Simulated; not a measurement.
# C3H7NO: one molecule under many settings

Aim: run C3H7NO under a spread of inputs, and see what each costs and gives.

The runs use an electronic-structure code, Gaussian basis; the settings change from run to run.

### Step 1. The molecule

The structure was relaxed beforehand with PBE0-D4 in a triple-zeta def2 set.

SMILES `C=C(N)CO`, 12 atoms, charge 0, spin multiplicity 1.

Atoms are counted from 1 here; the program's logs count them from 0.

Bond lengths: C1–C2 1.337 Å, C1–H6 1.084 Å, C1–H7 1.081 Å, C2–N3 1.376 Å, C2–C4 1.504 Å, N3–H8 1.005 Å, N3–H9 1.005 Å, C4–O5 1.413 Å, C4–H10 1.095 Å, C4–H11 1.095 Å, O5–H12 0.962 Å. Angles: C2–C1–H6 122.1°, C2–C1–H7 120.1°, H6–C1–H7 117.7°, C1–C2–N3 125.2°, C1–C2–C4 121.1°, N3–C2–C4 113.8°, C2–N3–H8 116.7°, C2–N3–H9 117.8°, H8–N3–H9 115.6°, C2–C4–O5 113.4°, C2–C4–H10 109.2°, C2–C4–H11 109.1°, O5–C4–H10 105.1°, O5–C4–H11 112.0°, H10–C4–H11 107.7°, C4–O5–H12 108.0°.

### Step 2. B3LYP5/x2c-TZVPPall

This run has multiplicity 3, density fitting with cc-pVTZ-jkfit, the search for lower states set to full.

File in.yaml:

```yaml
crystal:
  periodic: [false, false, false]
  atoms:
    - {symbol: C, position_ang: [-1.174371, 1.139753, 0.065065]}
    - {symbol: C, position_ang: [-0.278454, 0.182828, -0.198846]}
    - {symbol: N, position_ang: [0.193497, -0.136924, -1.451029]}
    - {symbol: C, position_ang: [0.319393, -0.646613, 0.904424]}
    - {symbol: O, position_ang: [1.691401, -0.925942, 0.717344]}
    - {symbol: H, position_ang: [-1.664035, 1.703673, -0.720230]}
    - {symbol: H, position_ang: [-1.436521, 1.370320, 1.088175]}
    - {symbol: H, position_ang: [0.666393, -1.019363, -1.543823]}
    - {symbol: H, position_ang: [-0.351876, 0.149665, -2.244677]}
    - {symbol: H, position_ang: [-0.171116, -1.625530, 0.924808]}
    - {symbol: H, position_ang: [0.126730, -0.158268, 1.865744]}
    - {symbol: H, position_ang: [2.156062, -0.088900, 0.627046]}
basis:
  gaussian: {orbitals: x2c-TZVPPall, fitting: {mean_field: cc-pVTZ-jkfit}}
magnetization: {spin_polarized: true, initial_magnetization: 2}
hamiltonian: {xc: {name: B3LYP5}}
scf: {lower_state_search: full}
```

Run with:

```bash
> dft run in.yaml --threads 4 --pin off --events-out ev --progress --plain --max-ram 10444MiB
```

What it wrote:

```text
Functional definition: B3LYP5
  name "B3LYP5"
  cite "Stephens, Devlin, Chabalowski & Frisch, J. Phys. Chem. 98, 11623 (1994) doi:10.1021/j100096a001"
  cite "Becke, Phys. Rev. A 38, 3098 (1988) doi:10.1103/PhysRevA.38.3098"
  cite "Lee, Yang & Parr, Phys. Rev. B 37, 785 (1988) doi:10.1103/PhysRevB.37.785"
  cite "Vosko, Wilk & Nusair, Can. J. Phys. 58, 1200 (1980) doi:10.1139/p80-159"
  parameter a0 = 0.2
  parameter ax = 0.72
  parameter ac = 0.81
  exchange = (1 - a0 - ax)*slater_x + ax*b88_x + a0*exact_x
  correlation = (1 - ac)*vwn5_c + ac*lyp_c
605 factors; integrals over basis functions are off by at most 6.9e-1 eV
mean field evaluation 1: about -6748.2349 eV, gradient 5.3e1 eV
mean field evaluation 2: about -6748.2393 eV, gradient 5.3e1 eV
mean field evaluation 4: about -6759.2584 eV, gradient 1.3e1 eV
mean field evaluation 8: about -6760.0172 eV, gradient 2.7e-1 eV
mean field evaluation 16: about -6760.0181 eV, gradient 1.2e-3 eV
mean field evaluation 32: about -6610.4284 eV, gradient 1.5e2 eV
mean field evaluation 64: about -6758.8335 eV, gradient 1.5e1 eV
mean field evaluation 96: about -6760.0181 eV, gradient 5.3e-3 eV
mean field evaluation 128: about -6680.7720 eV, gradient 1.2e2 eV
mean field evaluation 160: about -6760.0181 eV, gradient 1.1e-2 eV
mean field evaluation 192: about -6682.6613 eV, gradient 1.1e2 eV
mean field -6760.01813823 eV, -248.4260844751 hartree, gradient 5.4e-5 eV, S^2 2.007088; 9 other end points of the search recorded, 0 dependent functions left out
reference -6760.01840573 eV, -248.4260943056 hartree; 21, 19 occupied and 232, 234 virtual orbitals, 605 factors
Total energy: -6760.01840573 eV, -248.4260943056 hartree
Relativity: scalar
```

Run time: 14 s. Hardware: 4 threads of Intel Xeon 6975P-C, shared host; peak memory 0.78 GiB.

⟨S²⟩ 2.007.

### Step 3. wB97X-V/def2-SVPD

Changes to in.yaml since step 2:

```diff
@@ -16,5 +16,3 @@
 basis:
-  gaussian: {orbitals: x2c-TZVPPall, fitting: {mean_field: cc-pVTZ-jkfit}}
-magnetization: {spin_polarized: true, initial_magnetization: 2}
-hamiltonian: {xc: {name: B3LYP5}}
-scf: {lower_state_search: full}
+  gaussian: {orbitals: def2-SVPD}
+hamiltonian: {xc: {name: wB97X-V}}
```

The command is unchanged.

What it wrote, cut to the lines that bear on the results:

```text
Functional definition: wB97X-V
  name "wB97X-V"
  cite "Mardirossian & Head-Gordon, Phys. Chem. Chem. Phys. 16, 9904 (2014) doi:10.1039/C3CP54374A"
  cite "Becke, J. Chem. Phys. 107, 8554 (1997) doi:10.1063/1.475007"
  cite "Vydrov & Van Voorhis, J. Chem. Phys. 133, 244103 (2010) doi:10.1063/1.3521275"
[...]
      + integral(e_c_pw_opposite_spin*poly(b97_u_opposite, cos0, cos1)) + vv10(b, c)
1315 factors; their error is unknown
522 factors; integrals over basis functions are off by at most 7.7e-6 eV
[...]
mean field -6754.99470001 eV, -248.2414765256 hartree, gradient 3.6e-5 eV, S^2 0.000000; 0 other end points of the search recorded, 0 dependent functions left out
reference -6754.99469786 eV, -248.2414764463 hartree; 20, 20 occupied and 139, 139 virtual orbitals, 1315 factors
Total energy: -6754.99469786 eV, -248.2414764463 hartree
```

Run time: 2.2 s. Hardware: 4 threads of Intel Xeon 6975P-C, shared host.

### Step 4. PBEsol/aug-cc-pVTZ

Set apart from the defaults: coordinates scaled by 1.25, D3(BJ) dispersion.

File in.yaml:

```yaml
crystal:
  periodic: [false, false, false]
  atoms:
    - {symbol: C, position_ang: [-1.467964, 1.424691, 0.081331]}
    - {symbol: C, position_ang: [-0.348067, 0.228535, -0.248558]}
    - {symbol: N, position_ang: [0.241871, -0.171155, -1.813786]}
    - {symbol: C, position_ang: [0.399241, -0.808266, 1.130530]}
    - {symbol: O, position_ang: [2.114251, -1.157427, 0.896680]}
    - {symbol: H, position_ang: [-2.080044, 2.129592, -0.900288]}
    - {symbol: H, position_ang: [-1.795651, 1.712900, 1.360218]}
    - {symbol: H, position_ang: [0.832991, -1.274204, -1.929779]}
    - {symbol: H, position_ang: [-0.439844, 0.187081, -2.805847]}
    - {symbol: H, position_ang: [-0.213895, -2.031912, 1.156009]}
    - {symbol: H, position_ang: [0.158412, -0.197834, 2.332180]}
    - {symbol: H, position_ang: [2.695078, -0.111125, 0.783807]}
basis:
  gaussian: {orbitals: aug-cc-pVTZ}
hamiltonian: {xc: {name: PBEsol}, dispersion: d3bj}
output: {forces: true}
```

Launched as before.

What it wrote, cut to the lines that bear on the results:

```text
Functional definition: PBEsol
  name "PBEsol"
  cite "Perdew et al., Phys. Rev. Lett. 100, 136406 (2008) doi:10.1103/PhysRevLett.100.136406"
  cite "Perdew, Burke & Ernzerhof, Phys. Rev. Lett. 77, 3865 (1996) doi:10.1103/PhysRevLett.77.3865"
  parent pbesol
[...]
1463 factors; their error is unknown
[...]
mean field -6718.63775748 eV, -246.9053835310 hartree, gradient 1.1e-5 eV, S^2 0.000000; 0 other end points of the search recorded, 0 dependent functions left out
[...]
reference -6718.63783508 eV, -246.9053863828 hartree; 20, 20 occupied and 371, 371 virtual orbitals, 1463 factors
Total energy: -6718.71959497 eV, -246.9083910035 hartree
Atom 0 at    -1.467964     1.424691     0.081331 Å, force     2.061996    -2.222771    -0.650988 eV/Å
Atom 1 at    -0.348067     0.228535    -0.248558 Å, force    -1.733355     1.402895    -0.288850 eV/Å
Atom 2 at     0.241871    -0.171155    -1.813786 Å, force    -1.202338    -0.648286     0.609795 eV/Å
Atom 3 at     0.399241    -0.808266     1.130530 Å, force    -0.339100    -0.057265     0.021176 eV/Å
Atom 4 at     2.114251    -1.157427     0.896680 Å, force    -1.755439     4.771366     0.035497 eV/Å
Atom 5 at    -2.080044     2.129592    -0.900288 Å, force     2.073705    -2.408763     3.077159 eV/Å
Atom 6 at    -1.795651     1.712900     1.360218 Å, force     1.268906    -1.061038    -4.124728 eV/Å
Atom 7 at     0.832991    -1.274204    -1.929779 Å, force    -2.791134     4.142246     0.714147 eV/Å
Atom 8 at    -0.439844     0.187081    -2.805847 Å, force     2.297876    -1.716326     4.135876 eV/Å
Atom 9 at    -0.213895    -2.031912     1.156009 Å, force     2.190098     3.733532    -0.269246 eV/Å
Atom 10 at     0.158412    -0.197834     2.332180 Å, force     0.907329    -1.703938    -3.781361 eV/Å
Atom 11 at     2.695078    -0.111125     0.783807 Å, force    -2.978544    -4.231654     0.521521 eV/Å
Dipole moment:    -0.198587     0.093414    -0.121600 e Å
```

Wall time 2.6 s (4 threads of Intel Xeon 6975P-C, shared host); peak memory 0.64 GiB.

Largest force 5.201 eV/Å, dipole 1.21 D.

### Step 5. LC-wPBE/cc-pVTZ-DK

This run has unrestricted orbitals, finite nuclei.

File in.yaml:

```yaml
crystal:
  periodic: [false, false, false]
  atoms:
    - {symbol: C, position_ang: [-1.174371, 1.139753, 0.065065]}
    - {symbol: C, position_ang: [-0.278454, 0.182828, -0.198846]}
    - {symbol: N, position_ang: [0.193497, -0.136924, -1.451029]}
    - {symbol: C, position_ang: [0.319393, -0.646613, 0.904424]}
    - {symbol: O, position_ang: [1.691401, -0.925942, 0.717344]}
    - {symbol: H, position_ang: [-1.664035, 1.703673, -0.720230]}
    - {symbol: H, position_ang: [-1.436521, 1.370320, 1.088175]}
    - {symbol: H, position_ang: [0.666393, -1.019363, -1.543823]}
    - {symbol: H, position_ang: [-0.351876, 0.149665, -2.244677]}
    - {symbol: H, position_ang: [-0.171116, -1.625530, 0.924808]}
    - {symbol: H, position_ang: [0.126730, -0.158268, 1.865744]}
    - {symbol: H, position_ang: [2.156062, -0.088900, 0.627046]}
basis:
  gaussian: {orbitals: cc-pVTZ-DK, nuclear_model: gaussian}
magnetization: {spin_polarized: true, initial_magnetization: 0}
hamiltonian: {xc: {name: LC-wPBE}}
```

Same command.

What it wrote, cut to the lines that bear on the results:

```text
Functional definition: LC-wPBE
  name "LC-wPBE"
  cite "Vydrov & Scuseria, J. Chem. Phys. 125, 234109 (2006) doi:10.1063/1.2409292"
  cite "Heyd & Scuseria, J. Chem. Phys. 120, 7274 (2004) doi:10.1063/1.1668634"
  cite "Ernzerhof & Perdew, J. Chem. Phys. 109, 3313 (1998) doi:10.1063/1.476928"
  cite "Perdew, Burke & Ernzerhof, Phys. Rev. Lett. 77, 3865 (1996) doi:10.1103/PhysRevLett.77.3865"
  parent pbe
[...]
1260 factors; their error is unknown
398 factors; integrals over basis functions are off by at most 2.1e-5 eV
[...]
mean field -6763.29206910 eV, -248.5463992153 hartree, gradient 2.2e-5 eV, S^2 0.000000; 0 other end points of the search recorded, 0 dependent functions left out
reference -6763.29206910 eV, -248.5463992155 hartree; 20, 20 occupied and 228, 228 virtual orbitals, 1260 factors
Total energy: -6763.29206910 eV, -248.5463992155 hartree
Relativity: scalar
```

Wall time 2 s (4 threads of Intel Xeon 6975P-C, shared host).

⟨S²⟩ 0.000.

### Step 6. r2SCAN/6-31G*

Options: finite nuclei, the search for lower states set to light.

Changes to in.yaml since step 5:

```diff
@@ -16,4 +16,5 @@
 basis:
-  gaussian: {orbitals: cc-pVTZ-DK, nuclear_model: gaussian}
-magnetization: {spin_polarized: true, initial_magnetization: 0}
-hamiltonian: {xc: {name: LC-wPBE}}
+  gaussian: {orbitals: "6-31G*", nuclear_model: gaussian}
+hamiltonian: {xc: {name: r2SCAN}}
+scf: {lower_state_search: light}
+output: {forces: true}
```

The command is unchanged.

What it wrote, cut to the lines that bear on the results:

```text
Functional definition: r2SCAN
  name "r2SCAN"
  cite "Furness, Kaplan, Ning, Perdew & Sun, J. Phys. Chem. Lett. 11, 8208 (2020) doi:10.1021/acs.jpclett.0c02405"
  cite "Furness, Kaplan, Ning, Perdew & Sun, J. Phys. Chem. Lett. 11, 9248 (2020) doi:10.1021/acs.jpclett.0c03077"
  parent r2scan
[...]
1124 factors; their error is unknown
[...]
mean field -6757.06507371 eV, -248.3175613557 hartree, gradient 5.4e-6 eV, S^2 0.000000; 0 other end points of the search recorded, 0 dependent functions left out
[...]
reference -6757.06508020 eV, -248.3175615942 hartree; 20, 20 occupied and 69, 69 virtual orbitals, 1124 factors
Total energy: -6757.06508020 eV, -248.3175615942 hartree
Atom 0 at    -1.174371     1.139753     0.065065 Å, force    -0.307318     0.308414     0.094280 eV/Å
Atom 1 at    -0.278454     0.182828    -0.198846 Å, force     0.124476    -0.130048     0.050840 eV/Å
Atom 2 at     0.193497    -0.136924    -1.451029 Å, force     0.269031     0.046662    -0.086237 eV/Å
Atom 3 at     0.319393    -0.646613     0.904424 Å, force    -0.122698     0.092461     0.040529 eV/Å
Atom 4 at     1.691401    -0.925942     0.717344 Å, force     0.185166    -0.634500    -0.067730 eV/Å
Atom 5 at    -1.664035     1.703673    -0.720230 Å, force    -0.085671     0.095160    -0.105887 eV/Å
Atom 6 at    -1.436521     1.370320     1.088175 Å, force    -0.052894     0.054947     0.133430 eV/Å
Atom 7 at     0.666393    -1.019363    -1.543823 Å, force     0.099063    -0.219157    -0.028637 eV/Å
Atom 8 at    -0.351876     0.149665    -2.244677 Å, force    -0.146285     0.043265    -0.200116 eV/Å
Atom 9 at    -0.171116    -1.625530     0.924808 Å, force    -0.002064    -0.158932     0.028905 eV/Å
Atom 10 at     0.126730    -0.158268     1.865744 Å, force    -0.060272     0.070718     0.185583 eV/Å
Atom 11 at     2.156062    -0.088900     0.627046 Å, force     0.099465     0.431010    -0.044960 eV/Å
Dipole moment:    -0.044022     0.005730    -0.213542 e Å
```

It took 0.75 s on 4 threads of Intel Xeon 6975P-C, shared host.

Largest force 0.664 eV/Å, dipole 1.05 D.

[end of part 1 of 2]
